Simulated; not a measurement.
# AlBH (doublet): inputs that go wrong at angle B1–Al2–H3 = 157.4°

3 inputs are run for AlBH (doublet) as typed; the log has to tell whether the result can be used and what must change.

The runs use an electronic-structure code, Gaussian basis; the settings change from run to run.

14 further runs of the same task are left out: 8 that didn't finish, 6 set aside as unsound or not needed.

## (1) The geometry

The geometry derives from a PBE0/def2-TZVP stationary point (not a proven minimum). One angle is set to the value named; bond lengths are kept.

3 atoms, charge 0, spin multiplicity 2.

Atoms are counted from 1 here; the program's logs count them from 0.

Bond lengths: B1–Al2 2.077 Å, Al2–H3 1.601 Å. Angles: B1–Al2–H3 157.4°.

## (2) Try 1

Contents of in.yaml:

```yaml
crystal:
  periodic: [false, false, false]
  atoms:
    - {symbol: B, position_ang: [0.000000, 0.518411, 1.815829]}
    - {symbol: Al, position_ang: [0.000000, 0.168591, -0.231153]}
    - {symbol: H, position_ang: [0.000000, -0.687002, -1.584676]}
basis:
  gaussian: {orbitals: 6-31G}
magnetization: {spin_polarized: false, initial_magnetization: 1}
correlation: {method: ccsdtqp, electrons: outside_noble_gas}
```

Command:

```sh
$ dft run in.yaml --threads 1 --pin off --events-out ev --progress --plain --max-ram 2393MiB
```

Log:

```text
Error: YAML parse error: error: line 10 column 23: unknown variant `ccsdtqp`, expected one of mp2, rpa, ccsd, ccsd_t, bccd, bccd_t, ccsdt, ccsdt_q, ccsdt_q_b, ccsdtq, fci, sc_nevpt2, fic_nevpt4_sd, fic_mrcisd_q, fic_mrcisd_q_relaxed
  --> <input>:10:23
   |
 8 |   gaussian: {orbitals: 6-31G}
 9 | magnetization: {spin_polarized: false, initial_magnetization: 1}
10 | correlation: {method: ccsdtqp, electrons: outside_noble_gas}
   |                       ^ unknown variant `ccsdtqp`, expected one of mp2, rpa, ccsd, ccsd_t, bccd, bccd_t, ccsdt, ccsdt_q, ccsdt_q_b, ccsdtq, fci, sc_nevpt2, fic_nevpt4_sd, fic_mrcisd_q, fic_mrcisd_q_relaxed
```

Wall time 0.03 s (1 thread of Arm Neoverse V2, shared host).

**Diagnosis.** The run was refused. The method's name isn't one that the program knows. Fix: name one from the list in the message.

## (3) Try 2

Contents of in.yaml:

```yaml
crystal:
  periodic: [false, false, false]
  atoms:
    - {symbol: B, position_ang: [0.000000, 0.518411, 1.815829]}
    - {symbol: Al, position_ang: [0.000000, 0.168591, -0.231153]}
    - {symbol: H, position_ang: [0.000000, -0.687002, -1.584676]}
basis:
  gaussian: {orbitals: 6-31G, fitting: {mean_field: def2-universal-jkfit}}
magnetization: {spin_polarized: false, initial_magnetization: 1}
correlation: {active_space: {ras: {orbitals: [3, 1, 14], electrons: 8, max_holes: 2, max_particles: 2}, fixed_orbitals: true}}
```

Same command.

Log:

```text
Functional definition: HF
  name "HF"
  cite "Fock, Z. Phys. 61, 126 (1930) doi:10.1007/BF01340294"
  parent pbe
  exchange = exact_x
  correlation = 0
221 factors; integrals over basis functions are off by at most 9.3e-2 eV
mean field evaluation 1: about -7263.0992 eV, gradient 7.8e0 eV
mean field evaluation 2: about -7263.5990 eV, gradient 3.7e0 eV
mean field evaluation 4: about -7263.7014 eV, gradient 4.6e-1 eV
mean field evaluation 8: about -7263.7198 eV, gradient 5.1e-5 eV
mean field evaluation 16: about -7263.7639 eV, gradient 1.3e-2 eV
mean field evaluation 32: about -7263.7039 eV, gradient 9.6e-1 eV
mean field evaluation 64: about -7263.6995 eV, gradient 7.7e-1 eV
mean field evaluation 96: about -7263.1147 eV, gradient 1.8e-5 eV
mean field -7263.76687757 eV, -266.9385091926 hartree, gradient 1.1e-6 eV, S^2 0.750000; 14 other end points of the search recorded, 0 dependent functions left out
reference -7263.76687757 eV, -266.9385091926 hartree; 10, 9 occupied and 14, 15 virtual orbitals, 221 factors
Error: 8 electrons in 18 orbitals form no window around the highest filled level of the reference
```

Wall time 0.42 s (1 thread of Arm Neoverse V2, shared host).

Diagnosis: The run stopped with an error. The electron count of the restricted space is wrong. To mend it, count the correlated electrons again.

(Part 1 of 2 ends here.)
